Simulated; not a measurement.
According to the unnamed program at the r²SCAN level (PAW), Cu$_{3}$Pt in the Cu3Au type structure (Pm-3m) relaxes to a = 3.685 Å. Cu has 12 nearest neighbours from 2.61 Å (cuboctahedral); Pt has 12 nearest neighbours from 2.61 Å (cuboctahedral). Its formation energy from the elements is -157 meV/atom, with no fitted shifts.

Electronic character: metallic (no gap).

Measured, for comparison: ΔH_f (eV/atom) -0.11 [room temperature; 298 K; as given in Amanda Wang, Ryan Kingsbury, Matthew McDermott et al., Scientific Reports (2021), doi:10.1038/s41598-021-94550-5] against -0.16. The calculation is for a static lattice.

The first step of the workflow began from a Materials Project structure, measured or hypothetical; the Crystallography Open Database files this formula in space group No. 221, but the cells were not matched. Whether it is the stable phase at ambient conditions was not checked. The cell was relaxed with r²SCAN under the symmetry of its start; whether a distortion lowers the energy is not shown. No spin polarisation was allowed. The references are the lowest solids computed at this level, not always the standard phases. Scalar-relativistic: spin–orbit coupling is off unless named, which matters more the heavier the elements.

Potentials: the later of the program's two PAW sets.
